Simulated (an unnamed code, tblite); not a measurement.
# The cluster Be2S: a ladder of methods and basis sets

Aim: run the singlet of the cluster Be2S at one geometry on many levels, and compare frontier levels, spin and run time.

Computed with the unnamed code, Gaussian basis. Level: as each input shows.

Plan: GFN1-xTB, GFN2-xTB, PBE-D4/def2-TZVP, r2SCAN-D4/def2-TZVP, B2PLYP/def2-TZVP, HF/def2-TZVP, BLYP-D4/def2-TZVP, HSE06-D4/def2-TZVP, CAM-B3LYP-D4/def2-TZVP, PBE-D4/def2-SVP, PBE0-D4/def2-SVP, HF/STO-3G, HF/6-31G, B3LYP-D4/6-31G, PBE0-D4/def2-TZVPD, PBE-D4/def2-TZVPD, r2SCAN-D4/def2-TZVPD, CCSD(T)/def2-TZVPP, MP2/def2-TZVP, RPA/def2-TZVP, CCSD(T)/def2-TZVPD.

1 further run of the same task is left out (set aside as unsound or not needed). Runs told in other sessions of the task aren't counted.

## Step 1: The structure

The singlet was relaxed beforehand with PBE0-D4/def2-TZVP. At that level it is the lowest of the isomers that a small search found.

3 atoms, charge 0, spin multiplicity 1.

Bond lengths: Be1–S3 1.912 Å, Be2–S3 1.912 Å. Angles: Be1–S3–Be2 60.3°.

Coordinates:

```xyz
3
Be2S
Be   -0.1109   -0.1375   -1.0935
Be    0.8830    0.5280    0.4105
S    -0.7721   -0.3906    0.6830
```

PBE0-D4/def2-TZVP was run before; its log isn't repeated, and its numbers join the tables.

## Step 2: GFN1-xTB

Tight binding, by tblite at 300 K electronic temperature and without a spin-polarisation term:

```python
tblite.interface.Calculator('GFN1-xTB', numbers, positions, charge=0, uhf=0).singlepoint()
```

Energy -141.8439 eV, HOMO -9.13 eV, LUMO -6.82 eV.

## Step 3: GFN2-xTB

Tight binding, by tblite at 300 K electronic temperature and without a spin-polarisation term:

```python
tblite.interface.Calculator('GFN2-xTB', numbers, positions, charge=0, uhf=0).singlepoint()
```

Energy -124.5167 eV, HOMO -8.39 eV, LUMO -6.56 eV.

## Step 4: PBE-D4/def2-TZVP

start.molden holds the orbitals of an earlier run on this state, given as this run's starting guess.

Contents of in.yaml:

```yaml
crystal:
  periodic: [false, false, false]
  atoms:
    - {symbol: Be, position_ang: [-0.110884, -0.137454, -1.093507]}
    - {symbol: Be, position_ang: [0.882992, 0.528011, 0.410508]}
    - {symbol: S, position_ang: [-0.772109, -0.390557, 0.682999]}
basis:
  gaussian: {orbitals: def2-TZVP, initial_orbitals: start.molden}
hamiltonian: {xc: pbe, dispersion: d4}
scf: {omitted_lower_state_checks: [starts]}
output: {orbitals: {seedname: orbitals}}
```

On the command line:

```bash
$ dft run in.yaml --threads 4 --pin off --events-out ev --progress --plain --max-ram 3916MiB
```

Standard output:

```text
Functional definition: PBE
  name "PBE"
  cite "Perdew, Burke & Ernzerhof, Phys. Rev. Lett. 77, 3865 (1996) doi:10.1103/PhysRevLett.77.3865"
  parent pbe
  parameter kappa = 0.804
  parameter beta = 0.06672455060314922
  exchange = pbe_x(kappa = kappa, mu = beta*pi^2/3)
  correlation = pbe_c(beta = beta)
these checks for a lower state are left out or cut short: starts
543 factors; their error is unknown
mean field evaluation 1: about -11631.0034 eV, gradient 7.8e0 eV
mean field evaluation 2: about -11631.0473 eV, gradient 8.6e-2 eV
mean field evaluation 4: about -11631.0348 eV, gradient 4.3e-4 eV
mean field evaluation 8: about -11631.0348 eV, gradient 8.4e-6 eV
mean field -11631.03475154 eV, -427.4326433204 hartree, gradient 8.4e-6 eV, S^2 0.000000; 0 other end points of the search recorded, 0 dependent functions left out
reference -11631.03479122 eV, -427.4326447789 hartree; 12, 12 occupied and 63, 63 virtual orbitals, 543 factors
Total energy: -11631.08320312 eV, -427.4344238834 hartree
Checks for a lower state left out: starts
```

Wall time 0.4 s (4 threads of Arm Neoverse V1, shared host).

From the report: HOMO -4.99 eV, LUMO -3.35 eV.

## Step 5: r2SCAN-D4/def2-TZVP

in.yaml: that of step 4 with these lines changed.

```diff
@@ -8,3 +8,3 @@
   gaussian: {orbitals: def2-TZVP, initial_orbitals: start.molden}
-hamiltonian: {xc: pbe, dispersion: d4}
+hamiltonian: {xc: r2scan, dispersion: d4}
 scf: {omitted_lower_state_checks: [starts]}
```

Launched as before.

Standard output:

```text
Functional definition: r2SCAN
  name "r2SCAN"
  cite "Furness, Kaplan, Ning, Perdew & Sun, J. Phys. Chem. Lett. 11, 8208 (2020) doi:10.1021/acs.jpclett.0c02405"
  cite "Furness, Kaplan, Ning, Perdew & Sun, J. Phys. Chem. Lett. 11, 9248 (2020) doi:10.1021/acs.jpclett.0c03077"
  parent r2scan
  parameter k0 = 0.174
  parameter k1 = 0.065
  parameter a1 = 4.9479
  exchange = r2scan_x(k0 = k0, k1 = k1, a1 = a1)
  correlation = r2scan_c
these checks for a lower state are left out or cut short: starts
543 factors; their error is unknown
mean field evaluation 1: about -11636.0267 eV, gradient 5.6e0 eV
mean field evaluation 2: about -11636.0411 eV, gradient 3.0e-2 eV
mean field evaluation 4: about -11636.0269 eV, gradient 1.3e-4 eV
mean field evaluation 8: about -11636.0269 eV, gradient 1.2e-5 eV
mean field -11636.02690434 eV, -427.6161015521 hartree, gradient 1.2e-5 eV, S^2 0.000000; 0 other end points of the search recorded, 0 dependent functions left out
reference -11636.02691724 eV, -427.6161020264 hartree; 12, 12 occupied and 63, 63 virtual orbitals, 543 factors
Total energy: -11636.03632882 eV, -427.6164478954 hartree
Checks for a lower state left out: starts
```

Wall time 0.96 s (4 threads of Arm Neoverse V1, shared host).

Report: HOMO -5.07 eV, LUMO -3.19 eV.

## Step 6: B2PLYP/def2-TZVP

in.yaml: that of step 5 with these lines changed.

```diff
@@ -8,4 +8,4 @@
   gaussian: {orbitals: def2-TZVP, initial_orbitals: start.molden}
-hamiltonian: {xc: r2scan, dispersion: d4}
+hamiltonian: {xc: {name: B2PLYP}}
 scf: {omitted_lower_state_checks: [starts]}
-output: {orbitals: {seedname: orbitals}}
+output: {forces: true}
```

The command is unchanged.

Standard output, cut to the lines that bear on the results:

```text
Functional definition: B2PLYP
  name "B2PLYP"
  cite "Grimme, J. Chem. Phys. 124, 034108 (2006) doi:10.1063/1.2148954"
  cite "Becke, Phys. Rev. A 38, 3098 (1988) doi:10.1103/PhysRevA.38.3098"
  cite "Lee, Yang & Parr, Phys. Rev. B 37, 785 (1988) doi:10.1103/PhysRevB.37.785"
[...]
527 factors; integrals over basis functions are off by at most 8.0e-4 eV
[...]
mean field -11630.50479631 eV, -427.4131678251 hartree, gradient 1.4e-6 eV, S^2 0.000000; 0 other end points of the search recorded, 0 dependent functions left out; unrestricted orbitals would lower it
5 core orbitals not correlated: weight in the atoms' cores, before any rotation towards them, 1.000 or more for the frozen orbitals, at most 0.000 for the correlated occupied ones
reference -11630.50492352 eV, -427.4131724999 hartree; 7, 7 occupied and 63, 63 virtual orbitals, 527 factors
second order -10.21296739 eV of doubles, -0.00000000 eV of singles
[...]
Total energy: -11633.26242471 eV, -427.5145087997 hartree
Atom 0 at    -0.110884    -0.137454    -1.093507 Å, force    -0.100562    -0.067968    -0.161485 eV/Å
Atom 1 at     0.882992     0.528011     0.410508 Å, force     0.108046     0.071740     0.154664 eV/Å
Atom 2 at    -0.772109    -0.390557     0.682999 Å, force    -0.007484    -0.003772     0.006820 eV/Å
Dipole moment:     0.040252     0.020362    -0.035596 e Å
Checks for a lower state left out: starts
```

Wall time 1.2 s (4 threads of Arm Neoverse V1, shared host).

 Doubts: restricted state is unstable towards broken spin symmetry.

## Step 7: HF/def2-TZVP

in.yaml: that of step 6 with these lines changed.

```diff
@@ -8,4 +8,4 @@
   gaussian: {orbitals: def2-TZVP, initial_orbitals: start.molden}
-hamiltonian: {xc: {name: B2PLYP}}
+hamiltonian: {xc: hf}
 scf: {omitted_lower_state_checks: [starts]}
-output: {forces: true}
+output: {orbitals: {seedname: orbitals}}
```

The command is unchanged.

Standard output:

```text
Functional definition: HF
  name "HF"
  cite "Fock, Z. Phys. 61, 126 (1930) doi:10.1007/BF01340294"
  parent pbe
  exchange = exact_x
  correlation = 0
these checks for a lower state are left out or cut short: starts
642 factors; their error is unknown
mean field evaluation 1: about -11612.9010 eV, gradient 2.2e1 eV
mean field evaluation 2: about -11613.2120 eV, gradient 5.4e-1 eV
mean field evaluation 4: about -11613.3213 eV, gradient 2.7e-1 eV
mean field -11613.32139828 eV, -426.7816895948 hartree, gradient 2.2e-5 eV, S^2 0.000000; 0 other end points of the search recorded, 0 dependent functions left out
reference -11613.32139828 eV, -426.7816895948 hartree; 12, 12 occupied and 63, 63 virtual orbitals, 642 factors
Total energy: -11613.32139828 eV, -426.7816895948 hartree
Checks for a lower state left out: starts
```

It took 0.15 s on 4 threads of Arm Neoverse V1, shared host.

Report: HOMO -7.49 eV, LUMO -0.16 eV.

## Step 8: BLYP-D4/def2-TZVP

in.yaml: that of step 7 with these lines changed.

```diff
@@ -8,3 +8,3 @@
   gaussian: {orbitals: def2-TZVP, initial_orbitals: start.molden}
-hamiltonian: {xc: hf}
+hamiltonian: {xc: {name: BLYP}, dispersion: d4}
 scf: {omitted_lower_state_checks: [starts]}
```

Same command.

Standard output:

```text
Functional definition: BLYP
  name "BLYP"
  cite "Becke, Phys. Rev. A 38, 3098 (1988) doi:10.1103/PhysRevA.38.3098"
  cite "Lee, Yang & Parr, Phys. Rev. B 37, 785 (1988) doi:10.1103/PhysRevB.37.785"
  parameter beta = 0.0042
  parameter a = 0.04918
  parameter b = 0.132
  parameter c = 0.2533
  parameter d = 0.349
  exchange = b88_x(beta = beta)
  correlation = lyp_c(a = a, b = b, c = c, d = d)
these checks for a lower state are left out or cut short: starts
543 factors; their error is unknown
mean field evaluation 1: about -11636.9766 eV, gradient 1.0e1 eV
mean field evaluation 2: about -11637.0653 eV, gradient 1.4e-1 eV
mean field evaluation 4: about -11637.0544 eV, gradient 1.1e-3 eV
mean field evaluation 8: about -11637.0544 eV, gradient 9.8e-6 eV
mean field -11637.05441952 eV, -427.6538620387 hartree, gradient 9.8e-6 eV, S^2 0.000000; 0 other end points of the search recorded, 0 dependent functions left out
reference -11637.05468518 eV, -427.6538718013 hartree; 12, 12 occupied and 63, 63 virtual orbitals, 543 factors
Total energy: -11637.16352548 eV, -427.6578716088 hartree
Checks for a lower state left out: starts
```

Run time: 0.5 s. Hardware: 4 threads of Arm Neoverse V1, shared host.

From the report: HOMO -4.86 eV, LUMO -3.24 eV.

## Step 9: HSE06-D4/def2-TZVP

in.yaml: that of step 8 with these lines changed.

```diff
@@ -8,3 +8,3 @@
   gaussian: {orbitals: def2-TZVP, initial_orbitals: start.molden}
-hamiltonian: {xc: {name: BLYP}, dispersion: d4}
+hamiltonian: {xc: hse06, dispersion: d4}
 scf: {omitted_lower_state_checks: [starts]}
```

The command is unchanged.

Standard output, cut to the lines that bear on the results:

```text
Functional definition: HSE06
  name "HSE06"
  cite "Heyd, Scuseria & Ernzerhof, J. Chem. Phys. 118, 8207 (2003) doi:10.1063/1.1564060"
  cite "Krukau, Vydrov, Izmaylov & Scuseria, J. Chem. Phys. 125, 224106 (2006) doi:10.1063/1.2404663"
  cite "Heyd & Scuseria, J. Chem. Phys. 120, 7274 (2004) doi:10.1063/1.1668634"
  cite "Ernzerhof & Perdew, J. Chem. Phys. 109, 3313 (1998) doi:10.1063/1.476928"
  cite "Perdew, Burke & Ernzerhof, Phys. Rev. Lett. 77, 3865 (1996) doi:10.1103/PhysRevLett.77.3865"
  parent pbe
[...]
  # The whole range is PBE's own exchange, as in plane waves. The composition of these papers is wPBEh.
[...]
553 factors; their error is unknown
56 factors; integrals over basis functions are off by at most 7.1e-6 eV
[...]
mean field -11631.82824365 eV, -427.4618036177 hartree, gradient 1.2e-5 eV, S^2 0.000000; 0 other end points of the search recorded, 0 dependent functions left out
reference -11631.82828338 eV, -427.4618050780 hartree; 12, 12 occupied and 63, 63 virtual orbitals, 553 factors
Total energy: -11631.86596472 eV, -427.4631898415 hartree
Checks for a lower state left out: starts
```

Run time: 0.5 s. Hardware: 4 threads of Arm Neoverse V1, shared host.

From the report: HOMO -5.38 eV, LUMO -3.02 eV.

## Step 10: CAM-B3LYP-D4/def2-TZVP

in.yaml: that of step 9 with these lines changed.

```diff
@@ -8,3 +8,3 @@
   gaussian: {orbitals: def2-TZVP, initial_orbitals: start.molden}
-hamiltonian: {xc: hse06, dispersion: d4}
+hamiltonian: {xc: {name: CAM-B3LYP}, dispersion: d4}
 scf: {omitted_lower_state_checks: [starts]}
```

Launched as before.

Standard output, cut to the lines that bear on the results:

```text
Functional definition: CAM-B3LYP
  name "CAM-B3LYP"
  cite "Yanai, Tew & Handy, Chem. Phys. Lett. 393, 51 (2004) doi:10.1016/j.cplett.2004.06.011"
  cite "Iikura, Tsuneda, Yanai & Hirao, J. Chem. Phys. 115, 3540 (2001) doi:10.1063/1.1383587"
  cite "Becke, Phys. Rev. A 38, 3098 (1988) doi:10.1103/PhysRevA.38.3098"
  cite "Lee, Yang & Parr, Phys. Rev. B 37, 785 (1988) doi:10.1103/PhysRevB.37.785"
  cite "Vosko, Wilk & Nusair, Can. J. Phys. 58, 1200 (1980) doi:10.1139/p80-159"
[...]
  # Exact exchange under (alpha + beta erf(omega r))/r, Becke's under what is left of 1/r.
[...]
553 factors; their error is unknown
171 factors; integrals over basis functions are off by at most 5.9e-5 eV
[...]
mean field -11636.60192205 eV, -427.6372330632 hartree, gradient 1.8e-5 eV, S^2 0.000000; 0 other end points of the search recorded, 0 dependent functions left out
reference -11636.60202085 eV, -427.6372366941 hartree; 12, 12 occupied and 63, 63 virtual orbitals, 553 factors
Total energy: -11636.64314113 eV, -427.6387478364 hartree
Checks for a lower state left out: starts
```

It took 0.5 s on 4 threads of Arm Neoverse V1, shared host.

From the report: HOMO -6.87 eV, LUMO -1.73 eV.

## Step 11: PBE-D4/def2-SVP

in.yaml: that of step 10 with these lines changed.

```diff
@@ -7,4 +7,4 @@
 basis:
-  gaussian: {orbitals: def2-TZVP, initial_orbitals: start.molden}
-hamiltonian: {xc: {name: CAM-B3LYP}, dispersion: d4}
+  gaussian: {orbitals: def2-SVP, initial_orbitals: start.molden}
+hamiltonian: {xc: pbe, dispersion: d4}
 scf: {omitted_lower_state_checks: [starts]}
```

Launched as before.

Standard output:

```text
Functional definition: PBE
  name "PBE"
  cite "Perdew, Burke & Ernzerhof, Phys. Rev. Lett. 77, 3865 (1996) doi:10.1103/PhysRevLett.77.3865"
  parent pbe
  parameter kappa = 0.804
  parameter beta = 0.06672455060314922
  exchange = pbe_x(kappa = kappa, mu = beta*pi^2/3)
  correlation = pbe_c(beta = beta)
these checks for a lower state are left out or cut short: starts
414 factors; integrals over basis functions are off by at most 3.1e-4 eV
mean field evaluation 1: about -11626.2129 eV, gradient 5.5e0 eV
mean field evaluation 2: about -11626.2948 eV, gradient 6.7e-2 eV
mean field evaluation 4: about -11626.2750 eV, gradient 1.0e-3 eV
mean field evaluation 8: about -11626.2749 eV, gradient 1.0e-5 eV
mean field -11626.27494456 eV, -427.2577236406 hartree, gradient 1.9e-5 eV, S^2 0.000000; 0 other end points of the search recorded, 0 dependent functions left out
reference -11626.27497913 eV, -427.2577249109 hartree; 12, 12 occupied and 24, 24 virtual orbitals, 414 factors
Total energy: -11626.32339103 eV, -427.2595040154 hartree
Checks for a lower state left out: starts
```

Wall time 0.25 s (4 threads of Arm Neoverse V1, shared host).

HOMO -4.97 eV, LUMO -3.32 eV.

## Step 12: PBE0-D4/def2-SVP

in.yaml: that of step 11 with these lines changed.

```diff
@@ -8,3 +8,3 @@
   gaussian: {orbitals: def2-SVP, initial_orbitals: start.molden}
-hamiltonian: {xc: pbe, dispersion: d4}
+hamiltonian: {xc: pbe0, dispersion: d4}
 scf: {omitted_lower_state_checks: [starts]}
```

Launched as before.

Standard output, cut to the lines that bear on the results:

```text
Functional definition: PBE0
  name "PBE0"
  cite "Adamo & Barone, J. Chem. Phys. 110, 6158 (1999) doi:10.1063/1.478522"
  cite "Perdew, Burke & Ernzerhof, Phys. Rev. Lett. 77, 3865 (1996) doi:10.1103/PhysRevLett.77.3865"
  parent pbe
[...]
414 factors; integrals over basis functions are off by at most 3.1e-4 eV
[...]
mean field -11627.34325908 eV, -427.2969834750 hartree, gradient 2.0e-5 eV, S^2 0.000000; 0 other end points of the search recorded, 0 dependent functions left out
reference -11627.34328536 eV, -427.2969844407 hartree; 12, 12 occupied and 24, 24 virtual orbitals, 414 factors
Total energy: -11627.38330123 eV, -427.2984549966 hartree
Checks for a lower state left out: starts
```

Run time: 0.25 s. Hardware: 4 threads of Arm Neoverse V1, shared host.

From the report: HOMO -5.76 eV, LUMO -2.62 eV.

## Step 13: HF/STO-3G

in.yaml: that of step 12 with these lines changed.

```diff
@@ -7,4 +7,4 @@
 basis:
-  gaussian: {orbitals: def2-SVP, initial_orbitals: start.molden}
-hamiltonian: {xc: pbe0, dispersion: d4}
+  gaussian: {orbitals: STO-3G}
+hamiltonian: {xc: hf}
 scf: {omitted_lower_state_checks: [starts]}
```

Same command.

Standard output:

```text
Functional definition: HF
  name "HF"
  cite "Fock, Z. Phys. 61, 126 (1930) doi:10.1007/BF01340294"
  parent pbe
  exchange = exact_x
  correlation = 0
these checks for a lower state are left out or cut short: starts
214 factors; integrals over basis functions are off by at most 1.1e-3 eV
mean field evaluation 1: about -11482.0336 eV, gradient 1.3e1 eV
mean field evaluation 2: about -11482.2683 eV, gradient 1.3e1 eV
mean field evaluation 4: about -11483.6297 eV, gradient 2.8e0 eV
mean field evaluation 8: about -11483.7829 eV, gradient 2.3e-1 eV
a density is far from that of the atoms, so the factors are made again for it
242 factors; integrals over basis functions are off by at most 2.2e-5 eV
mean field evaluation 16: about -11483.7846 eV, gradient 3.7e-3 eV
mean field -11483.78461427 eV, -422.0213005856 hartree, gradient 2.3e-5 eV, S^2 0.000000; 0 other end points of the search recorded, 0 dependent functions left out
reference -11483.78461427 eV, -422.0213005856 hartree; 12, 12 occupied and 7, 7 virtual orbitals, 242 factors
Total energy: -11483.78461427 eV, -422.0213005856 hartree
Checks for a lower state left out: starts
```

Wall time 0.1 s (4 threads of Arm Neoverse V1, shared host).

HOMO -5.12 eV, LUMO 3.44 eV.

## Step 14: HF/6-31G

in.yaml: that of step 13 with these lines changed.

```diff
@@ -7,3 +7,3 @@
 basis:
-  gaussian: {orbitals: STO-3G}
+  gaussian: {orbitals: 6-31G}
 hamiltonian: {xc: hf}
```

Launched as before.

Standard output:

```text
Functional definition: HF
  name "HF"
  cite "Fock, Z. Phys. 61, 126 (1930) doi:10.1007/BF01340294"
  parent pbe
  exchange = exact_x
  correlation = 0
these checks for a lower state are left out or cut short: starts
390 factors; integrals over basis functions are off by at most 2.1e-4 eV
mean field evaluation 1: about -11609.5890 eV, gradient 1.9e1 eV
mean field evaluation 2: about -11609.5950 eV, gradient 1.9e1 eV
mean field evaluation 4: about -11611.4113 eV, gradient 2.2e0 eV
mean field evaluation 8: about -11611.4929 eV, gradient 2.2e-3 eV
mean field -11611.49289807 eV, -426.7144934513 hartree, gradient 2.4e-5 eV, S^2 0.000000; 0 other end points of the search recorded, 0 dependent functions left out
reference -11611.49289807 eV, -426.7144934513 hartree; 12, 12 occupied and 19, 19 virtual orbitals, 390 factors
Total energy: -11611.49289807 eV, -426.7144934513 hartree
Checks for a lower state left out: starts
```

Wall time 0.1 s (4 threads of Arm Neoverse V1, shared host).

From the report: HOMO -7.48 eV, LUMO 0.17 eV.

## Step 15: B3LYP-D4/6-31G

in.yaml: that of step 14 with these lines changed.

```diff
@@ -8,3 +8,3 @@
   gaussian: {orbitals: 6-31G}
-hamiltonian: {xc: hf}
+hamiltonian: {xc: {name: B3LYP}, dispersion: d4}
 scf: {omitted_lower_state_checks: [starts]}
```

Same command.

Standard output, cut to the lines that bear on the results:

```text
Functional definition: B3LYP
  name "B3LYP"
  cite "Stephens, Devlin, Chabalowski & Frisch, J. Phys. Chem. 98, 11623 (1994) doi:10.1021/j100096a001"
  cite "Becke, Phys. Rev. A 38, 3098 (1988) doi:10.1103/PhysRevA.38.3098"
  cite "Lee, Yang & Parr, Phys. Rev. B 37, 785 (1988) doi:10.1103/PhysRevB.37.785"
  cite "Vosko, Wilk & Nusair, Can. J. Phys. 58, 1200 (1980) doi:10.1139/p80-159"
[...]
390 factors; integrals over basis functions are off by at most 2.1e-4 eV
[...]
mean field -11636.47440507 eV, -427.6325469006 hartree, gradient 2.0e-5 eV, S^2 0.000000; 0 other end points of the search recorded, 0 dependent functions left out
reference -11636.47459559 eV, -427.6325539023 hartree; 12, 12 occupied and 19, 19 virtual orbitals, 390 factors
Total energy: -11636.55568638 eV, -427.6355339336 hartree
Checks for a lower state left out: starts
```

Wall time 0.25 s (4 threads of Arm Neoverse V1, shared host).

Report: HOMO -5.55 eV, LUMO -2.72 eV.

## Step 16: PBE0-D4/def2-TZVPD

in.yaml: that of step 15 with these lines changed.

```diff
@@ -7,4 +7,4 @@
 basis:
-  gaussian: {orbitals: 6-31G}
-hamiltonian: {xc: {name: B3LYP}, dispersion: d4}
+  gaussian: {orbitals: def2-TZVPD, initial_orbitals: start.molden}
+hamiltonian: {xc: pbe0, dispersion: d4}
 scf: {omitted_lower_state_checks: [starts]}
```

Same command.

Standard output:

```text
Functional definition: PBE0
  name "PBE0"
  cite "Adamo & Barone, J. Chem. Phys. 110, 6158 (1999) doi:10.1063/1.478522"
  cite "Perdew, Burke & Ernzerhof, Phys. Rev. Lett. 77, 3865 (1996) doi:10.1103/PhysRevLett.77.3865"
  parent pbe
  parameter a = 0.25
  parameter kappa = 0.804
  parameter beta = 0.06672455060314922
  exchange = (1 - a)*pbe_x(kappa = kappa, mu = beta*pi^2/3) + a*exact_x
  correlation = pbe_c(beta = beta)
these checks for a lower state are left out or cut short: starts
629 factors; their error is unknown
mean field evaluation 1: about -11632.0756 eV, gradient 3.4e0 eV
mean field evaluation 2: about -11632.1035 eV, gradient 3.9e-2 eV
mean field evaluation 4: about -11632.1249 eV, gradient 3.9e-5 eV
mean field evaluation 8: about -11632.1249 eV, gradient 6.4e-6 eV
mean field -11632.12487454 eV, -427.4727046019 hartree, gradient 6.4e-6 eV, S^2 0.000000; 0 other end points of the search recorded, 0 dependent functions left out
reference -11632.12490822 eV, -427.4727058395 hartree; 12, 12 occupied and 78, 78 virtual orbitals, 629 factors
Total energy: -11632.16492408 eV, -427.4741763954 hartree
Checks for a lower state left out: starts
```

Run time: 0.56 s. Hardware: 4 threads of Arm Neoverse V1, shared host.

HOMO -5.79 eV, LUMO -2.69 eV.

(Part 1 of 2 ends here.)
